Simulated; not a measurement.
**H2S (singlet): correlated methods under varied settings at angle H2–S1–H3 = 70.7°**

What do other methods and options give for H2S (singlet) at this geometry, and how long do they take?

Method: the settings change from run to run; program: unnamed code, Gaussian basis.

14 further runs of the same task are left out: 11 that didn't finish, 3 set aside as unsound or not needed. Runs told in other sessions of the task aren't counted.

**1. The system**

The geometry derives from a PBE0/def2-TZVP stationary point (not a proven minimum). One angle is set to the value named; bond lengths are kept.

3 atoms, charge 0, spin multiplicity 1.

Atoms are counted from 1 here; the program's logs count them from 0.

Bond lengths: S1–H2 1.341 Å, S1–H3 1.341 Å. Angles: H2–S1–H3 70.7°.

**2. BCCD(T) on UHF/cc-pVDZ**

Contents of in.yaml:

```yaml
crystal:
  periodic: [false, false, false]
  atoms:
    - {symbol: S, position_ang: [0.000000, -0.064705, 0.000000]}
    - {symbol: H, position_ang: [0.000000, 1.029218, -0.775972]}
    - {symbol: H, position_ang: [0.000000, 1.029215, 0.775976]}
basis:
  gaussian: {orbitals: cc-pVDZ}
magnetization: {spin_polarized: true, initial_magnetization: 0}
correlation: {method: bccd_t, electrons: valence}
output: {forces: true}
```

Started as:

```
dft run in.yaml --threads 1 --pin off --events-out ev --progress --plain --max-ram 2393MiB
```

What it wrote, cut to the lines that bear on the results:

```text
Functional definition: HF
  name "HF"
  cite "Fock, Z. Phys. 61, 126 (1930) doi:10.1007/BF01340294"
  parent pbe
[...]
282 factors; integrals over basis functions are off by at most 1.0e-3 eV
[...]
mean field -10848.56774741 eV, -398.6775112939 hartree, gradient 2.0e-6 eV, S^2 0.000000; 0 other end points of the search recorded, 0 dependent functions left out
5 core orbitals not correlated: weight in the atoms' cores, before any rotation towards them, 1.000 or more for the frozen orbitals, at most 0.000 for the correlated occupied ones
reference -10848.56774741 eV, -398.6775112939 hartree; 4, 4 occupied and 19, 19 virtual orbitals, 282 factors
second order -4.04709923 eV of doubles, -0.00000000 eV of singles
cycle   1  -4.50036921 eV  change   -4.5e-1 eV  update   4.4e-2
[...]
cycle   9  -4.64304535 eV  change    6.9e-7 eV  update   9.1e-7
perturbative correction -0.10375369 eV, -0.0038128779 hartree
[...]
Total energy: -10853.31454645 eV, -398.8519529413 hartree
Atom 0 at     0.000000    -0.064705     0.000000 Å, force    -0.000000     0.499960     0.000001 eV/Å
Atom 1 at     0.000000     1.029218    -0.775972 Å, force     0.000000    -0.249977    -1.543967 eV/Å
Atom 2 at     0.000000     1.029215     0.775976 Å, force     0.000000    -0.249983     1.543967 eV/Å
Dipole moment:     0.000000     0.246746     0.000000 e Å
```

Run time: 0.66 s. Hardware: 1 thread of INTEL XEON PLATINUM 8581C at 2.10GHz, shared host.

From the report: ⟨S²⟩ of the determinant 0.000 (pure singlet: 0.00); correlation -4.7468 eV; largest double amplitude 0.06.

**3. NEVPT4(SD)(4,7)/cc-pVDZ**

Contents of in.yaml:

```yaml
crystal:
  periodic: [false, false, false]
  atoms:
    - {symbol: S, position_ang: [0.000000, -0.064705, 0.000000]}
    - {symbol: H, position_ang: [0.000000, 1.029218, -0.775972]}
    - {symbol: H, position_ang: [0.000000, 1.029215, 0.775976]}
basis:
  gaussian: {orbitals: cc-pVDZ, fitting: {mean_field: def2-universal-jkfit}}
correlation: {method: fic_nevpt4_sd, electrons: valence, active_space: {window: {electrons: 4, orbitals: 7}}}
```

Launched as before.

What it wrote:

```text
Functional definition: HF
  name "HF"
  cite "Fock, Z. Phys. 61, 126 (1930) doi:10.1007/BF01340294"
  parent pbe
  exchange = exact_x
  correlation = 0
164 factors; integrals over basis functions are off by at most 3.5e-1 eV
mean field evaluation 1: about -10848.0391 eV, gradient 1.1e1 eV
mean field evaluation 2: about -10848.5063 eV, gradient 3.8e0 eV
mean field evaluation 4: about -10848.5667 eV, gradient 2.3e-1 eV
mean field -10848.56714938 eV, -398.6774893168 hartree, gradient 9.4e-7 eV, S^2 0.000000; 0 other end points of the search recorded, 0 dependent functions left out
reference -10848.56714938 eV, -398.6774893168 hartree; 9, 9 occupied and 19, 19 virtual orbitals, 164 factors
state -10850.01105765 eV, -398.7305519670 hartree
state -10850.01105765 eV, -398.7305519670 hartree; corrected -10853.23630834 eV, -398.8490777439 hartree
Total energy: -10853.23630834 eV, -398.8490777439 hartree
```

It took 0.87 s on 1 thread of INTEL XEON PLATINUM 8581C at 2.10GHz, shared host.

From the report: 115 determinants; active occupations 1.97, 1.97, 0.02, 0.02, 0.01, 0.01, 0.01.

**4. NEVPT2(4,4)/def2-mTZVP**

Contents of in.yaml:

```yaml
crystal:
  periodic: [false, false, false]
  atoms:
    - {symbol: S, position_ang: [0.000000, -0.064705, 0.000000]}
    - {symbol: H, position_ang: [0.000000, 1.029218, -0.775972]}
    - {symbol: H, position_ang: [0.000000, 1.029215, 0.775976]}
basis:
  gaussian: {orbitals: def2-mTZVP}
correlation: {method: sc_nevpt2, electrons: outside_noble_gas, active_space: {window: {electrons: 4, orbitals: 4}}}
output: {forces: true}
```

Launched as before.

What it wrote, cut to the lines that bear on the results:

```text
Functional definition: HF
  name "HF"
  cite "Fock, Z. Phys. 61, 126 (1930) doi:10.1007/BF01340294"
  parent pbe
[...]
266 factors; integrals over basis functions are off by at most 6.9e-4 eV
[...]
mean field -10848.43044784 eV, -398.6724656280 hartree, gradient 2.1e-6 eV, S^2 0.000000; 0 other end points of the search recorded, 0 dependent functions left out
reference -10848.43044784 eV, -398.6724656280 hartree; 9, 9 occupied and 19, 19 virtual orbitals, 266 factors
state -10849.41050226 eV, -398.7084819635 hartree
state -10849.41050226 eV, -398.7084819635 hartree; corrected -10852.17422047 eV, -398.8100467344 hartree
[...]
Total energy: -10852.17422047 eV, -398.8100467344 hartree
Atom 0 at     0.000000    -0.064705     0.000000 Å, force    -0.000000     0.104840     0.000000 eV/Å
Atom 1 at     0.000000     1.029218    -0.775972 Å, force     0.000000    -0.052417    -1.733492 eV/Å
Atom 2 at     0.000000     1.029215     0.775976 Å, force     0.000000    -0.052423     1.733492 eV/Å
Dipole moment:    -0.000000     0.302004     0.000001 e Å
```

Wall time 0.3 s (1 thread of INTEL XEON PLATINUM 8581C at 2.10GHz, shared host).

From the report: 20 determinants; active occupations 1.98, 1.97, 0.03, 0.02.

**5. CCSDT on RHF/cc-pVDZ**

Contents of in.yaml:

```yaml
crystal:
  periodic: [false, false, false]
  atoms:
    - {symbol: S, position_ang: [0.000000, -0.064705, 0.000000]}
    - {symbol: H, position_ang: [0.000000, 1.029218, -0.775972]}
    - {symbol: H, position_ang: [0.000000, 1.029215, 0.775976]}
basis:
  gaussian: {orbitals: cc-pVDZ}
magnetization: {spin_polarized: false}
correlation: {method: ccsdt, electrons: valence}
scf: {lower_state_search: full}
output: {forces: true}
```

Launched as before.

What it wrote, cut to the lines that bear on the results:

```text
Functional definition: HF
  name "HF"
  cite "Fock, Z. Phys. 61, 126 (1930) doi:10.1007/BF01340294"
  parent pbe
[...]
522 factors; integrals over basis functions are off by at most 1.6e-7 eV
[...]
mean field -10848.56775967 eV, -398.6775117444 hartree, gradient 2.7e-6 eV, S^2 0.000000; 0 other end points of the search recorded, 0 dependent functions left out
5 core orbitals not correlated: weight in the atoms' cores, before any rotation towards them, 1.000 or more for the frozen orbitals, at most 0.000 for the correlated occupied ones
reference -10848.56775967 eV, -398.6775117444 hartree; 4, 4 occupied and 19, 19 virtual orbitals, 522 factors
second order -4.04713251 eV of doubles, -0.00000000 eV of singles
cycle   1  -4.49582336 eV  change   -4.5e-1 eV  update   5.1e-2
[...]
cycle  10  -4.75832328 eV  change    4.6e-7 eV  update   8.3e-7
[...]
Total energy: -10853.32608295 eV, -398.8523768997 hartree
Atom 0 at     0.000000    -0.064705     0.000000 Å, force     0.000000     0.488176     0.000001 eV/Å
Atom 1 at     0.000000     1.029218    -0.775972 Å, force     0.000000    -0.244085    -1.546891 eV/Å
Atom 2 at     0.000000     1.029215     0.775976 Å, force    -0.000000    -0.244091     1.546890 eV/Å
Dipole moment:    -0.000000     0.246383     0.000000 e Å
```

Run time: 0.93 s. Hardware: 1 thread of INTEL XEON PLATINUM 8581C at 2.10GHz, shared host.

From the report: correlation -4.7583 eV; T1 0.007; largest double amplitude 0.06.

**6. BCCD(T) on UHF/6-31G***

Contents of in.yaml:

```yaml
crystal:
  periodic: [false, false, false]
  atoms:
    - {symbol: S, position_ang: [0.000000, -0.064705, 0.000000]}
    - {symbol: H, position_ang: [0.000000, 1.029218, -0.775972]}
    - {symbol: H, position_ang: [0.000000, 1.029215, 0.775976]}
basis:
  gaussian: {orbitals: "6-31G*"}
magnetization: {spin_polarized: true, initial_magnetization: 0}
correlation: {method: bccd_t, electrons: outside_noble_gas, diis_vectors: 2}
scf: {lower_state_search: light}
```

Launched as before.

What it wrote, cut to the lines that bear on the results:

```text
Functional definition: HF
  name "HF"
  cite "Fock, Z. Phys. 61, 126 (1930) doi:10.1007/BF01340294"
  parent pbe
[...]
230 factors; integrals over basis functions are off by at most 7.4e-4 eV
[...]
mean field -10847.76534535 eV, -398.6480235620 hartree, gradient 4.7e-6 eV, S^2 0.000000; 0 other end points of the search recorded, 0 dependent functions left out
5 core orbitals not correlated: weight in the atoms' cores, before any rotation towards them, 1.000 or more for the frozen orbitals, at most 0.000 for the correlated occupied ones
reference -10847.76534535 eV, -398.6480235620 hartree; 4, 4 occupied and 14, 14 virtual orbitals, 230 factors
second order -3.39047949 eV of doubles, -0.00000000 eV of singles
cycle   1  -3.83969360 eV  change   -4.5e-1 eV  update   4.7e-2
[...]
cycle  10  -3.99684120 eV  change    1.7e-6 eV  update   1.9e-6
perturbative correction -0.08531423 eV, -0.0031352400 hartree
Total energy: -10851.84750077 eV, -398.7980400069 hartree
```

It took 0.33 s on 1 thread of INTEL XEON PLATINUM 8581C at 2.10GHz, shared host.

From the report: ⟨S²⟩ of the determinant 0.000 (pure singlet: 0.00); correlation -4.0822 eV; largest double amplitude 0.07.

**7. CCSDT(Q)/B on RHF/STO-3G**

Contents of in.yaml:

```yaml
crystal:
  periodic: [false, false, false]
  atoms:
    - {symbol: S, position_ang: [0.000000, -0.064705, 0.000000]}
    - {symbol: H, position_ang: [0.000000, 1.029218, -0.775972]}
    - {symbol: H, position_ang: [0.000000, 1.029215, 0.775976]}
basis:
  gaussian: {orbitals: STO-3G}
magnetization: {spin_polarized: false}
correlation: {method: ccsdt_q_b, electrons: outside_noble_gas}
```

Same command.

What it wrote, cut to the lines that bear on the results:

```text
Functional definition: HF
  name "HF"
  cite "Fock, Z. Phys. 61, 126 (1930) doi:10.1007/BF01340294"
  parent pbe
[...]
163 factors; integrals over basis functions are off by at most 5.0e-8 eV
[...]
mean field -10729.11437745 eV, -394.2876809163 hartree, gradient 2.9e-6 eV, S^2 0.000000; 0 other end points of the search recorded, 0 dependent functions left out
5 core orbitals not correlated: weight in the atoms' cores, before any rotation towards them, 1.000 or more for the frozen orbitals, at most 0.000 for the correlated occupied ones
reference -10729.11437745 eV, -394.2876809163 hartree; 4, 4 occupied and 2, 2 virtual orbitals, 163 factors
second order -0.89556246 eV of doubles, -0.00000000 eV of singles
cycle   1  -1.15894858 eV  change   -2.6e-1 eV  update   4.3e-2
[...]
cycle   8  -1.30214680 eV  change   -3.2e-8 eV  update   6.5e-7
perturbative correction -0.00045226 eV, -0.0000166201 hartree
Total energy: -10730.41697651 eV, -394.3355505488 hartree
```

It took 0.24 s on 1 thread of INTEL XEON PLATINUM 8581C at 2.10GHz, shared host.

From the report: correlation -1.3026 eV; T1 0.004; largest double amplitude 0.11.

**8. All runs side by side**

Where basis and cores are those of an earlier FCI/cc-pVDZ run (-10853.3342 eV), and the records show the same count of frozen orbitals and kind of state, the miss against it is given; a blank cell means that this couldn't be shown.

```csv
level,correlated,functions,energy (eV),from FCI (meV),time
BCCD(T) on UHF/cc-pVDZ,valence,28,-10853.3145,19.6,0.66 s
"NEVPT4(SD)(4,7)/cc-pVDZ",valence,28,-10853.2363,,0.87 s
"NEVPT2(4,4)/def2-mTZVP",outside noble gas,28,-10852.1742,,0.3 s
CCSDT on RHF/cc-pVDZ,valence,28,-10853.3261,8.1,0.93 s
BCCD(T) on UHF/6-31G*,outside noble gas,23,-10851.8475,,0.33 s
CCSDT(Q)/B on RHF/STO-3G,outside noble gas,11,-10730.4170,,0.24 s
```

**9. Summary of results**

| quantity | value |
| --- | --- |
| runs | 6 |
| quickest | CCSDT(Q)/B on RHF/STO-3G, 0.24 s |
| slowest | CCSDT on RHF/cc-pVDZ, 0.93 s |

In words: Total energies in different bases, with other cores or another treatment of relativity can't be set against each other. CCSDT on RHF/cc-pVDZ took 4 times as long as CCSDT(Q)/B on RHF/STO-3G; the jobs differ in more than the method. Among the correlated runs with a miss given, it spans +8 to +20 meV.

Hardware for the timed runs behind this: one thread of Intel Xeon Platinum 8581C. The machines were shared with other jobs. The program was a development build.
